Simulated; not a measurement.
**Question.** MgF2 (rutile, P4_2/mnm) is relaxed with PBEsol (plane waves, PAW). What lattice parameters of the conventional cell result?

**Answer.** a = 4.640 Å, c = 3.063 Å.

**Question.** Give the free coordinates with the occupied sites.

**Answer.** In one choice of origin and axes:

| atom | site | symmetry | x | y | z |
|---|---|---|---|---|---|
| Mg | 2a | m.mm | 0.0000 | 0.0000 | 0.0000 |
| F | 4f | m.2m | 0.3034 | 0.3034 | 0.0000 |

**Question.** Is it a metal or does it have a gap at this level?

**Answer.** A gap of 6.89 eV, direct.

Measured, for comparison: gap (eV) 12.40 [temperature not stated; as given in Andrés Aguado, Andrés Ayuela, José M. López et al., Journal of the Physical Society of Japan (1999), arXiv:cond-mat/9901145] against 6.89. The calculation is for a static lattice.

The cell was relaxed with PBEsol under the symmetry of its start.

Potentials: the earlier of the program's two PAW sets. The files were generated under PBE; for other functionals the program regenerates the frozen cores, and for LDA and PBEsol the local potential too.
